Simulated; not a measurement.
# BH4 (doublet): one geometry, many settings at distance B1–H4 along a hydrogen transfer = 1.194 Å, part 2 of 2

Gaussian basis; the settings change from run to run.

### Step 6. BCCD on UHF/def2-mTZVP

in.yaml reads:

```yaml
crystal:
  periodic: [false, false, false]
  atoms:
    - {symbol: B, position_ang: [-0.166306, 0.000000, 0.000000]}
    - {symbol: H, position_ang: [-0.763040, 1.033571, 0.000000]}
    - {symbol: H, position_ang: [-0.763040, -1.033571, 0.000000]}
    - {symbol: H, position_ang: [1.027159, 0.000000, 0.000000]}
    - {symbol: H, position_ang: [2.282694, 0.000000, 0.000000]}
basis:
  gaussian: {orbitals: def2-mTZVP}
magnetization: {spin_polarized: true, initial_magnetization: 1}
correlation: {method: bccd, electrons: outside_noble_gas}
scf: {lower_state_search: light}
output: {forces: true}
```

Started as:

```
dft run in.yaml --threads 1 --pin off --events-out ev --progress --plain --max-ram 2393MiB
```

The log of the run:

```text
Functional definition: HF
  name "HF"
  cite "Fock, Z. Phys. 61, 126 (1930) doi:10.1007/BF01340294"
  parent pbe
  exchange = exact_x
  correlation = 0
321 factors; integrals over basis functions are off by at most 1.0e-3 eV
mean field evaluation 1: about -730.1178 eV, gradient 8.7e0 eV
mean field evaluation 2: about -730.1149 eV, gradient 8.7e0 eV
mean field evaluation 4: about -731.2227 eV, gradient 1.0e0 eV
mean field evaluation 8: about -731.2495 eV, gradient 5.7e-4 eV
mean field evaluation 16: about -731.2527 eV, gradient 1.5e-1 eV
mean field evaluation 32: about -727.2353 eV, gradient 3.4e-4 eV
mean field -731.24954605 eV, -26.8729251584 hartree, gradient 2.4e-6 eV, S^2 0.757366; 0 other end points of the search recorded, 0 dependent functions left out
1 core orbitals not correlated: weight in the atoms' cores, before any rotation towards them, 1.000 or more for the frozen orbitals, at most 0.000 for the correlated occupied ones
reference -731.24954605 eV, -26.8729251584 hartree; 4, 3 occupied and 26, 27 virtual orbitals, 321 factors
second order -2.11175005 eV of doubles, -0.00000000 eV of singles
cycle   1  -2.49533918 eV  change   -3.8e-1 eV  update   4.5e-2
cycle   2  -2.64071841 eV  change   -1.5e-1 eV  update   1.6e-2
cycle   3  -2.65147551 eV  change   -1.1e-2 eV  update   5.1e-3
cycle   4  -2.65170795 eV  change   -2.3e-4 eV  update   2.3e-3
cycle   5  -2.65222081 eV  change   -5.1e-4 eV  update   8.5e-4
cycle   6  -2.65222790 eV  change   -7.1e-6 eV  update   2.3e-4
cycle   7  -2.65227475 eV  change   -4.7e-5 eV  update   4.9e-5
cycle   8  -2.65226990 eV  change    4.9e-6 eV  update   1.5e-5
cycle   9  -2.65226540 eV  change    4.5e-6 eV  update   5.0e-6
cycle  10  -2.65226661 eV  change   -1.2e-6 eV  update   1.6e-6
the calculation of the forces begins
Total energy: -733.90181265 eV, -26.9703941585 hartree
Atom 0 at    -0.166306     0.000000     0.000000 Å, force    -0.979566    -0.000000    -0.000000 eV/Å
Atom 1 at    -0.763040     1.033571     0.000000 Å, force     0.099847    -0.092281     0.000000 eV/Å
Atom 2 at    -0.763040    -1.033571     0.000000 Å, force     0.099847     0.092281     0.000000 eV/Å
Atom 3 at     1.027159     0.000000     0.000000 Å, force    -0.332983     0.000000     0.000000 eV/Å
Atom 4 at     2.282694     0.000000     0.000000 Å, force     1.112856     0.000000     0.000000 eV/Å
Dipole moment:    -0.117569    -0.000000     0.000000 e Å
```

Run time: 0.87 s. Hardware: 1 thread of Arm Neoverse V2, shared host.

From the report: ⟨S²⟩ of the determinant 0.757 (pure doublet: 0.75); correlation -2.6523 eV; largest double amplitude 0.04.

### Step 7. CASSCF(3,6)/6-31G

in.yaml, as its differences from that of step 6:

```diff
@@ -9,5 +9,5 @@
 basis:
-  gaussian: {orbitals: def2-mTZVP}
-magnetization: {spin_polarized: true, initial_magnetization: 1}
-correlation: {method: bccd, electrons: outside_noble_gas}
+  gaussian: {orbitals: 6-31G}
+magnetization: {spin_polarized: false, initial_magnetization: 1}
+correlation: {active_space: {window: {electrons: 3, orbitals: 6}}}
 scf: {lower_state_search: light}
```

Same command.

The log of the run:

```text
Functional definition: HF
  name "HF"
  cite "Fock, Z. Phys. 61, 126 (1930) doi:10.1007/BF01340294"
  parent pbe
  exchange = exact_x
  correlation = 0
254 factors; integrals over basis functions are off by at most 4.6e-4 eV
mean field evaluation 1: about -729.6281 eV, gradient 9.8e0 eV
mean field evaluation 2: about -729.6232 eV, gradient 9.8e0 eV
mean field evaluation 4: about -730.6346 eV, gradient 1.0e0 eV
mean field evaluation 8: about -730.6532 eV, gradient 2.9e-5 eV
mean field -730.65323899 eV, -26.8510112783 hartree, gradient 1.6e-6 eV, S^2 0.750000; 0 other end points of the search recorded, 0 dependent functions left out
reference -730.65323899 eV, -26.8510112783 hartree; 5, 4 occupied and 12, 13 virtual orbitals, 254 factors
state -731.18123502 eV, -26.8704147745 hartree
the calculation of the forces begins
WARN: the results are in doubt because the forces break the atoms' symmetry
Total energy: -731.18123502 eV, -26.8704147745 hartree
Atom 0 at    -0.166306     0.000000     0.000000 Å, force    -0.615503    -0.324726     0.000000 eV/Å
Atom 1 at    -0.763040     1.033571     0.000000 Å, force    -0.091008     0.199777    -0.000000 eV/Å
Atom 2 at    -0.763040    -1.033571     0.000000 Å, force     0.117644     0.135215     0.000000 eV/Å
Atom 3 at     1.027159     0.000000     0.000000 Å, force    -0.926949    -0.007478     0.000000 eV/Å
Atom 4 at     2.282694     0.000000     0.000000 Å, force     1.515815    -0.002789     0.000000 eV/Å
Dipole moment:    -0.093404     0.008284     0.000000 e Å
In doubt: the forces break the atoms' symmetry
```

It took 0.3 s on 1 thread of Arm Neoverse V2, shared host.

From the report: 90 determinants; active occupations 1.98, 1.00, 0.02, 0.00, 0.00, 0.00. The program marks this result as in doubt; its last lines say why.

### Step 8. NEVPT4(SD)(5,7)/def2-mTZVP

in.yaml, as its differences from that of step 7:

```diff
@@ -9,6 +9,4 @@
 basis:
-  gaussian: {orbitals: 6-31G}
+  gaussian: {orbitals: def2-mTZVP}
 magnetization: {spin_polarized: false, initial_magnetization: 1}
-correlation: {active_space: {window: {electrons: 3, orbitals: 6}}}
-scf: {lower_state_search: light}
-output: {forces: true}
+correlation: {method: fic_nevpt4_sd, electrons: valence, active_space: {window: {electrons: 5, orbitals: 7}, states: [{multiplicity: 2, weights: [1, 0.5, 0.5, 0.5]}]}}
```

Same command.

The log of the run:

```text
Functional definition: HF
  name "HF"
  cite "Fock, Z. Phys. 61, 126 (1930) doi:10.1007/BF01340294"
  parent pbe
  exchange = exact_x
  correlation = 0
542 factors; integrals over basis functions are off by at most 2.5e-7 eV
mean field evaluation 1: about -730.0824 eV, gradient 1.0e1 eV
mean field evaluation 2: about -730.0794 eV, gradient 1.0e1 eV
mean field evaluation 4: about -731.1723 eV, gradient 9.0e-1 eV
mean field evaluation 8: about -731.1877 eV, gradient 3.9e-5 eV
mean field -731.18770246 eV, -26.8706524487 hartree, gradient 2.3e-6 eV, S^2 0.750000; 0 other end points of the search recorded, 0 dependent functions left out
reference -731.18770246 eV, -26.8706524487 hartree; 5, 4 occupied and 26, 27 virtual orbitals, 542 factors
state -731.91562361 eV, -26.8974030573 hartree
state -727.89252253 eV, -26.7495568196 hartree
state -726.04038516 eV, -26.6814920267 hartree
state -725.65281378 eV, -26.6672490413 hartree
state -731.91562361 eV, -26.8974030573 hartree; corrected -733.90546482 eV, -26.9705283731 hartree
state -727.89252253 eV, -26.7495568196 hartree; corrected -730.82353954 eV, -26.8572697081 hartree
state -726.04038516 eV, -26.6814920267 hartree; corrected -728.27981294 eV, -26.7637894796 hartree
state -725.65281378 eV, -26.6672490413 hartree; corrected -727.99915320 eV, -26.7534754246 hartree
Total energy: -730.98268706 eV, -26.8631182717 hartree
```

Run time: 3.5 s. Hardware: 1 thread of Arm Neoverse V2, shared host.

From the report: 196 determinants; active occupations (of the averaged states) 1.91, 1.58, 0.87, 0.60, 0.02, 0.01, 0.01.

### Step 9. CCSDT on ROHF/def2-SVP

in.yaml, as its differences from that of step 8:

```diff
@@ -9,4 +9,5 @@
 basis:
-  gaussian: {orbitals: def2-mTZVP}
+  gaussian: {orbitals: def2-SVP}
 magnetization: {spin_polarized: false, initial_magnetization: 1}
-correlation: {method: fic_nevpt4_sd, electrons: valence, active_space: {window: {electrons: 5, orbitals: 7}, states: [{multiplicity: 2, weights: [1, 0.5, 0.5, 0.5]}]}}
+correlation: {method: ccsdt, electrons: outside_noble_gas}
+output: {forces: true}
```

Same command.

The log of the run:

```text
Functional definition: HF
  name "HF"
  cite "Fock, Z. Phys. 61, 126 (1930) doi:10.1007/BF01340294"
  parent pbe
  exchange = exact_x
  correlation = 0
591 factors; integrals over basis functions are off by at most 2.6e-7 eV
mean field evaluation 1: about -729.4405 eV, gradient 1.0e1 eV
mean field evaluation 2: about -729.4407 eV, gradient 1.0e1 eV
mean field evaluation 4: about -730.4782 eV, gradient 9.4e-1 eV
mean field evaluation 8: about -730.4956 eV, gradient 4.6e-5 eV
mean field evaluation 16: about -730.4955 eV, gradient 5.1e-2 eV
mean field -730.49559037 eV, -26.8452177984 hartree, gradient 2.5e-6 eV, S^2 0.750000; 0 other end points of the search recorded, 0 dependent functions left out
mean field evaluation 32: about -730.5516 eV, gradient 4.3e-1 eV
1 core orbitals not correlated: weight in the atoms' cores, before any rotation towards them, 1.000 or more for the frozen orbitals, at most 0.000 for the correlated occupied ones
reference -730.49559037 eV, -26.8452177984 hartree; 4, 3 occupied and 29, 30 virtual orbitals, 591 factors
second order -2.66254304 eV of doubles, -0.03354079 eV of singles
cycle   1  -3.19862372 eV  change   -5.0e-1 eV  update   4.9e-2
cycle   2  -3.42636959 eV  change   -2.3e-1 eV  update   2.0e-2
cycle   3  -3.43612627 eV  change   -9.8e-3 eV  update   6.5e-3
cycle   4  -3.43869398 eV  change   -2.6e-3 eV  update   3.0e-3
cycle   5  -3.43785466 eV  change    8.4e-4 eV  update   9.6e-4
cycle   6  -3.43774666 eV  change    1.1e-4 eV  update   2.9e-4
cycle   7  -3.43794820 eV  change   -2.0e-4 eV  update   1.1e-4
cycle   8  -3.43795312 eV  change   -4.9e-6 eV  update   4.5e-5
cycle   9  -3.43792973 eV  change    2.3e-5 eV  update   1.9e-5
cycle  10  -3.43793382 eV  change   -4.1e-6 eV  update   6.7e-6
cycle  11  -3.43793648 eV  change   -2.7e-6 eV  update   2.7e-6
cycle  12  -3.43793625 eV  change    2.3e-7 eV  update   9.8e-7
cycle  13  -3.43793595 eV  change    3.1e-7 eV  update   4.4e-7
the calculation of the forces begins
Total energy: -733.93352632 eV, -26.9715596143 hartree
Atom 0 at    -0.166306     0.000000     0.000000 Å, force    -1.005419     0.000000    -0.000000 eV/Å
Atom 1 at    -0.763040     1.033571     0.000000 Å, force    -0.095630     0.268503    -0.000000 eV/Å
Atom 2 at    -0.763040    -1.033571     0.000000 Å, force    -0.095630    -0.268503    -0.000000 eV/Å
Atom 3 at     1.027159     0.000000     0.000000 Å, force     0.275549    -0.000000     0.000000 eV/Å
Atom 4 at     2.282694     0.000000     0.000000 Å, force     0.921130    -0.000000    -0.000000 eV/Å
Dipole moment:    -0.121134     0.000000     0.000000 e Å
```

Run time: 14 s. Hardware: 1 thread of Arm Neoverse V2, shared host; peak memory 0.34 GiB.

From the report: correlation -3.4379 eV; T1 0.018; largest double amplitude 0.04.

### Step 10. All runs side by side

Where basis and cores are those of an earlier UCCSDTQ/6-31G run (-732.7707 eV), and the state is the same kind, the miss against it is given. † marks a result that the program doubts.

| level | correlated | functions | energy (eV) | from UCCSDTQ (meV) | time |
| --- | --- | --- | --- | --- | --- |
| BCCD(T) on ROHF/STO-3G | valence | 9 | -722.8895 |  | 0.24 s |
| CISD/STO-3G (beside a point charge) | outside noble gas | 9 | -722.8476 |  | 0.09 s |
| CCSDT/6-31G (on PBE orbitals) | outside noble gas | 17 | -732.7452 | 25.5 | 0.84 s |
| NEVPT2(5,5)/6-31G (mean of several states) | valence | 17 | -729.2836 |  | 0.45 s |
| BCCD on UHF/def2-mTZVP | outside noble gas | 31 | -733.9018 |  | 0.87 s |
| CASSCF(3,6)/6-31G † |  | 17 | -731.1812 | 1589.4 | 0.3 s |
| NEVPT4(SD)(5,7)/def2-mTZVP (mean of several states) | valence | 31 | -730.9827 |  | 3.5 s |
| CCSDT on ROHF/def2-SVP | outside noble gas | 34 | -733.9335 |  | 14 s |

### Step 11. Summary of results

The summary covers parts 1 to 2.

```
quantity                                        value
    runs                                            8
quickest  CISD/STO-3G (beside a point charge), 0.09 s
 slowest                 CCSDT on ROHF/def2-SVP, 14 s
```

In words: Total energies in different bases, with other cores or another treatment of relativity can't be set against each other. CCSDT on ROHF/def2-SVP took 156 times as long as CISD/STO-3G (beside a point charge); the jobs differ in more than the method. Hartree-Fock, CASSCF and CASCI lack dynamic correlation by design. Cores frozen from Kohn-Sham orbitals shift the total energy.
